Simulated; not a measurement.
A calculation on tetradymite Bi2Te3 returned lattice constant a 4.477 Å, lattice parameter c 31.030 Å, equilibrium volume per atom 35.92 Å³/atom.

For reference: lattice constant a 4.386 Å (measured, temperature not stated, no zero-point or thermal correction; as tabulated in Luo et al. (2012), arXiv:1308.1523); lattice parameter c 30.497 Å (measured, temperature not stated, no zero-point or thermal correction; as tabulated in Luo et al. (2012), arXiv:1308.1523).

**Question.** Which level of theory produced these numbers?
A. PBE+SOC
B. PBE0-D4
C. PBEsol
D. PBE-D3(BJ)

**Answer.** A, PBE+SOC

The others give: PBE0-D4 4.338 Å, 30.572 Å, 33.22 Å³/atom; PBE-D3(BJ) 4.387 Å, 30.295 Å, 33.66 Å³/atom; PBEsol 4.381 Å, 30.310 Å, 33.59 Å³/atom.

Unless a cell is named, each level is at its own relaxed cell (PBE+SOC 35.92, PBE-D3(BJ) 33.66, PBE0-D4 33.22, PBEsol 33.59 Å³/atom).

Caveats: for a layered or molecular solid the relaxed cell lies over 5 % above the published volume, where the minimum can be shallow (PBE+SOC); the cell comes from a level without a dispersion term, which matters for the spacing of layers, chains or molecules (PBEsol, PBE+SOC). The program's density-functional and Hartree–Fock values are scalar-relativistic unless marked +SOC, with PAW data made under PBE.
